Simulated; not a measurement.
# CH₂N (doublet): from Hartree-Fock to the top rungs at distance N1–C2 = 4.247 Å, cc-pVDZ

Aim: climb from Hartree-Fock through coupled cluster and multireference methods for CH₂N (doublet) at one geometry and basis, and see what each rung misses.

The runs use an electronic-structure code, Gaussian basis; cc-pVDZ, core rule «outside noble gas», up to 2 orbitals frozen.

The runs, in order: UHF; CCSD(T) on ROHF; CCSD(T) on UHF; BCCD(T) on ROHF; CISD; CCSDT(Q) on UHF; CASSCF and MRCISD+Q, 3 electrons in 3 orbitals; CASSCF and NEVPT2, 3 electrons in 3 orbitals; CASSCF and MRCISD+Q, 11 electrons in 10 orbitals; CASSCF and NEVPT2, 11 electrons in 10 orbitals.

22 further runs of the same task are left out: 4 for a known fault of the program, 15 that didn't finish, 3 set aside as unsound or not needed.

### Step 1. The geometry

The geometry derives from a PBE0/def2-TZVP stationary point (not a proven minimum). One bond is set to the value named and the two fragments are kept rigid.

4 atoms, charge 0, spin multiplicity 2.

Atoms are counted from 1 here; the program's logs count them from 0.

Bond lengths: C2–H3 1.099 Å, C2–H4 1.099 Å. Angles: H3–C2–H4 117.1°.

In the tables R marks a restricted open-shell determinant and U an unrestricted one; 'pair' is the active space of 3 electrons in 3 orbitals; 'valence' is the active space of 11 electrons in 10 orbitals; energies count from the table's Hartree-Fock row.

### Step 2. UHF

Contents of in.yaml:

```yaml
crystal:
  periodic: [false, false, false]
  atoms:
    - {symbol: N, position_ang: [0.000000, 0.000000, 2.166205]}
    - {symbol: C, position_ang: [0.000000, 0.000000, -2.080795]}
    - {symbol: H, position_ang: [0.000000, -0.937350, -2.653724]}
    - {symbol: H, position_ang: [0.000000, 0.937349, -2.653724]}
basis:
  gaussian: {orbitals: cc-pVDZ}
magnetization: {spin_polarized: true, initial_magnetization: 1}
hamiltonian: {xc: hf}
output: {orbitals: {seedname: orbitals}}
```

Launch:

```console
dft run in.yaml --threads 1 --pin off --events-out ev --progress --plain --max-ram 2393MiB
```

Output:

```text
Functional definition: HF
  name "HF"
  cite "Fock, Z. Phys. 61, 126 (1930) doi:10.1007/BF01340294"
  parent pbe
  exchange = exact_x
  correlation = 0
357 factors; integrals over basis functions are off by at most 6.3e-4 eV
mean field evaluation 1: about -2533.2462 eV, gradient 1.0e1 eV
mean field evaluation 2: about -2533.2458 eV, gradient 1.0e1 eV
mean field evaluation 4: about -2534.1762 eV, gradient 5.3e-1 eV
mean field evaluation 8: about -2534.1807 eV, gradient 7.9e-4 eV
mean field evaluation 16: about -2536.2553 eV, gradient 1.1e0 eV
mean field evaluation 32: about -2536.9980 eV, gradient 3.8e-4 eV
mean field evaluation 64: about -2536.9980 eV, gradient 2.7e-3 eV
mean field evaluation 96: about -2536.3882 eV, gradient 4.1e0 eV
mean field evaluation 128: about -2534.0834 eV, gradient 2.6e0 eV
mean field -2539.20963746 eV, -93.3142330384 hartree, gradient 2.3e-6 eV, S^2 2.766358; 5 other end points of the search recorded, 0 dependent functions left out
reference -2539.20963746 eV, -93.3142330384 hartree; 8, 7 occupied and 30, 31 virtual orbitals, 357 factors
Total energy: -2539.20963746 eV, -93.3142330384 hartree
```

Wall time 0.54 s (1 thread of Intel Xeon 6975P-C, shared host).

From the report: ⟨S²⟩ of the determinant 2.766 (pure doublet: 0.75). The determinant is far from a pure spin state, so its energy mixes those of several spin states (harmless only where they are near-degenerate, as at dissociation).

### Step 3. CCSD(T) on ROHF

Edit in.yaml of step 2 so:

```diff
@@ -9,4 +9,3 @@
   gaussian: {orbitals: cc-pVDZ}
-magnetization: {spin_polarized: true, initial_magnetization: 1}
-hamiltonian: {xc: hf}
-output: {orbitals: {seedname: orbitals}}
+magnetization: {spin_polarized: false, initial_magnetization: 1}
+correlation: {method: ccsd_t, electrons: outside_noble_gas}
```

Same command.

Output, shortened:

```text
Functional definition: HF
  name "HF"
  cite "Fock, Z. Phys. 61, 126 (1930) doi:10.1007/BF01340294"
  parent pbe
[...]
357 factors; integrals over basis functions are off by at most 6.3e-4 eV
[...]
mean field -2534.08725769 eV, -93.1259890542 hartree, gradient 1.6e-6 eV, S^2 0.750000; 30 other end points of the search recorded, 0 dependent functions left out
[...]
determinant -2534.08725769 eV, -93.1259890542 hartree, with singles and doubles -2540.86713973 eV, -93.3751451236 hartree
determinant -2534.08631835 eV, -93.1259545340 hartree, with singles and doubles -2540.86644596 eV, -93.3751196281 hartree
determinant -2534.04918663 eV, -93.1245899683 hartree, with singles and doubles -2540.85119591 eV, -93.3745591990 hartree
determinant -2534.04739448 eV, -93.1245241083 hartree, with singles and doubles -2540.85006810 eV, -93.3745177527 hartree
determinant -2534.00752321 eV, -93.1230588658 hartree, with singles and doubles -2540.82165796 eV, -93.3734736993 hartree
[...]
determinant -2534.00752321 eV, -93.1230588658 hartree, with singles and doubles -2540.94188535 eV, -93.3778919742 hartree
determinant -2534.00667067 eV, -93.1230275356 hartree, with singles and doubles -2540.94155585 eV, -93.3778798654 hartree
[...]
unrestricted determinant -2539.20963746 eV, -93.3142330384 hartree, S^2 2.7664
2 core orbitals not correlated: weight in the atoms' cores, before any rotation towards them, 1.000 or more for the frozen orbitals, at most 0.000 for the correlated occupied ones
reference -2534.08725769 eV, -93.1259890542 hartree; 6, 5 occupied and 30, 31 virtual orbitals, 357 factors
second order -5.22075971 eV of doubles, -0.06858525 eV of singles
cycle   1  -6.89800196 eV  change    1.5e-6 eV  update   8.5e-6
[...]
cycle   8  -6.89797364 eV  change    8.8e-6 eV  update   7.5e-6
perturbative correction -0.25769391 eV, -0.0094700764 hartree
WARN: in the space of 8 natural orbitals, full CI finds another state of this spin 2.263 eV below this run's state, or below the method's energy where it doesn't find this run's state
Total energy: -2541.24292524 eV, -93.3889549864 hartree
```

Wall time 7.5 s (1 thread of Intel Xeon 6975P-C, shared host).

From the report: correlation -7.1557 eV; T1 0.010; largest double amplitude 0.43. The report marks this result as in doubt.

### Step 4. CCSD(T) on UHF

Edit in.yaml of step 3 so:

```diff
@@ -9,3 +9,3 @@
   gaussian: {orbitals: cc-pVDZ}
-magnetization: {spin_polarized: false, initial_magnetization: 1}
+magnetization: {spin_polarized: true, initial_magnetization: 1}
 correlation: {method: ccsd_t, electrons: outside_noble_gas}
```

Same command.

Output, shortened:

```text
Functional definition: HF
  name "HF"
  cite "Fock, Z. Phys. 61, 126 (1930) doi:10.1007/BF01340294"
  parent pbe
[...]
357 factors; integrals over basis functions are off by at most 6.3e-4 eV
[...]
mean field -2539.20963746 eV, -93.3142330384 hartree, gradient 2.3e-6 eV, S^2 2.766358; 19 other end points of the search recorded, 0 dependent functions left out
determinant -2539.20963746 eV, -93.3142330384 hartree, with singles and doubles -2544.65729472 eV, -93.5144307503 hartree
determinant -2537.54643670 eV, -93.2531115380 hartree, with singles and doubles -2543.62496571 eV, -93.4764933590 hartree
determinant -2537.54636390 eV, -93.2531088625 hartree, with singles and doubles -2543.62507640 eV, -93.4764974265 hartree
determinant -2537.54466070 eV, -93.2530462711 hartree, with singles and doubles -2543.62673830 eV, -93.4765585003 hartree
[...]
determinant -2536.27204183 eV, -93.2062783902 hartree, with singles and doubles -2542.81307360 eV, -93.4466568743 hartree
determinant -2536.27200723 eV, -93.2062771187 hartree, with singles and doubles -2542.81318049 eV, -93.4466608024 hartree
determinant -2536.27071190 eV, -93.2062295162 hartree, with singles and doubles -2542.80418123 eV, -93.4463300855 hartree
determinant -2534.18071171 eV, -93.1294234259 hartree, with singles and doubles -2540.86881625 eV, -93.3752067343 hartree
2 core orbitals not correlated: weight in the atoms' cores, before any rotation towards them, 1.000 or more for the frozen orbitals, at most 0.000 for the correlated occupied ones
reference -2539.20963746 eV, -93.3142330384 hartree; 6, 5 occupied and 30, 31 virtual orbitals, 357 factors
second order -4.46336693 eV of doubles, -0.00000000 eV of singles
cycle   1  -5.44771837 eV  change   -6.1e-5 eV  update   1.9e-4
[...]
cycle   6  -5.44780659 eV  change   -1.1e-5 eV  update   8.7e-6
perturbative correction -0.06581200 eV, -0.0024185466 hartree
Total energy: -2544.72325605 eV, -93.5168547846 hartree
```

Wall time 5.5 s (1 thread of Intel Xeon 6975P-C, shared host).

From the report: ⟨S²⟩ of the determinant 2.766 (pure doublet: 0.75); correlation -5.5136 eV; T1 0.007; largest double amplitude 0.04. The determinant is far from a pure spin state, so its energy mixes those of several spin states (harmless only where they are near-degenerate, as at dissociation).

### Step 5. BCCD(T) on ROHF

Edit in.yaml of step 4 so:

```diff
@@ -9,3 +9,3 @@
   gaussian: {orbitals: cc-pVDZ}
-magnetization: {spin_polarized: true, initial_magnetization: 1}
-correlation: {method: ccsd_t, electrons: outside_noble_gas}
+magnetization: {spin_polarized: false, initial_magnetization: 1}
+correlation: {method: bccd_t, electrons: outside_noble_gas}
```

Same command.

Output, shortened:

```text
Functional definition: HF
  name "HF"
  cite "Fock, Z. Phys. 61, 126 (1930) doi:10.1007/BF01340294"
  parent pbe
[...]
357 factors; integrals over basis functions are off by at most 6.3e-4 eV
[...]
mean field -2534.08725769 eV, -93.1259890542 hartree, gradient 1.6e-6 eV, S^2 0.750000; 30 other end points of the search recorded, 0 dependent functions left out
[...]
determinant -2534.08725769 eV, -93.1259890542 hartree, with singles and doubles -2540.86713973 eV, -93.3751451236 hartree
determinant -2534.08631835 eV, -93.1259545340 hartree, with singles and doubles -2540.86644596 eV, -93.3751196281 hartree
determinant -2534.04918663 eV, -93.1245899683 hartree, with singles and doubles -2540.85119591 eV, -93.3745591990 hartree
determinant -2534.04739448 eV, -93.1245241083 hartree, with singles and doubles -2540.85006810 eV, -93.3745177527 hartree
determinant -2534.00752321 eV, -93.1230588658 hartree, with singles and doubles -2540.82165796 eV, -93.3734736993 hartree
[...]
determinant -2534.00752321 eV, -93.1230588658 hartree, with singles and doubles -2540.94188535 eV, -93.3778919742 hartree
determinant -2534.00667067 eV, -93.1230275356 hartree, with singles and doubles -2540.94155585 eV, -93.3778798654 hartree
[...]
unrestricted determinant -2539.20963746 eV, -93.3142330384 hartree, S^2 2.7664
2 core orbitals not correlated: weight in the atoms' cores, before any rotation towards them, 1.000 or more for the frozen orbitals, at most 0.000 for the correlated occupied ones
reference -2534.08725769 eV, -93.1259890542 hartree; 6, 5 occupied and 30, 31 virtual orbitals, 357 factors
second order -5.22075971 eV of doubles, -0.06858525 eV of singles
cycle   1  -6.89817875 eV  change   -1.8e-4 eV  update   1.1e-3
[...]
cycle  12  -6.89818092 eV  change   -1.4e-6 eV  update   9.6e-6
perturbative correction -0.25669383 eV, -0.0094333241 hartree
WARN: in the space of 8 natural orbitals, full CI finds another state of this spin 2.266 eV below this run's state, or below the method's energy where it doesn't find this run's state
Total energy: -2541.24213244 eV, -93.3889258514 hartree
```

Run time: 9 s. Hardware: 1 thread of Intel Xeon 6975P-C, shared host.

From the report: correlation -7.1549 eV; largest double amplitude 0.43. The report marks this result as in doubt.

### Step 6. CISD

Edit in.yaml of step 5 so:

```diff
@@ -10,2 +10,2 @@
 magnetization: {spin_polarized: false, initial_magnetization: 1}
-correlation: {method: bccd_t, electrons: outside_noble_gas}
+correlation: {active_space: {ras: {orbitals: [5, 1, 30], electrons: 11, max_holes: 2, max_particles: 2}, fixed_orbitals: true}}
```

Same command.

Output, shortened:

```text
Functional definition: HF
  name "HF"
  cite "Fock, Z. Phys. 61, 126 (1930) doi:10.1007/BF01340294"
  parent pbe
[...]
357 factors; integrals over basis functions are off by at most 6.3e-4 eV
[...]
mean field -2534.08725769 eV, -93.1259890542 hartree, gradient 1.6e-6 eV, S^2 0.750000; 24 other end points of the search recorded, 0 dependent functions left out
reference -2534.08725769 eV, -93.1259890542 hartree; 8, 7 occupied and 30, 31 virtual orbitals, 357 factors
state -2540.29064519 eV, -93.3539593401 hartree
Total energy: -2540.29064519 eV, -93.3539593401 hartree
```

Wall time 3.3 s (1 thread of Intel Xeon 6975P-C, shared host).

From the report: 15,794 determinants.

[end of part 1 of 2]
